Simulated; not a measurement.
Rutile CrO2 was calculated with PBE-D4 (PAW).

Settings: plane-wave cutoff 520 eV, 12×12×18 k mesh (along the axes of the cell as run), Fermi–Dirac smearing 0.05 eV, spin-polarised with parallel moments, scalar-relativistic PAW data made under PBE.

A third-order Birch–Murnaghan fit to the energies gives V0 = 9.410 Å³/atom, B0 = 245 GPa, B′ = 4.9.

```csv
V (Å³/atom),P (GPa)
9.034,…
9.222,…
9.410,0.01
9.598,-4.62
9.787,-8.73
```

Problem. Estimate the withheld pressures from this fit; the answers are the runs' own values.

Solution. 
- 9.034, P (GPa): 11.07
- 9.222, P (GPa): 5.22

The formula P = (3/2) B0 (x^(7/3) − x^(5/3)) [1 + (3/4)(B′ − 4)(x^(2/3) − 1)] with x = V0/V meets the computed pressures within 0.03 GPa when these rounded values are put in.

Shape and atoms are relaxed at each volume.

Measured, for comparison: bulk modulus 242 ± 2 GPa (temperature not stated, not corrected to a static lattice, equation of state from high-pressure X-ray diffraction; as tabulated in Datta et al. (2023), arXiv:2307.04584). Computed (rounded) less measured: bulk modulus +1 %. A static lattice is as a rule a little smaller and stiffer than an uncorrected measurement, which narrows the difference in the bulk modulus and would widen misses of the other sign.

Note: the bulk modulus comes from volumes at which shape and atoms were relaxed.

The program is a quantum-chemistry and plane-wave code.
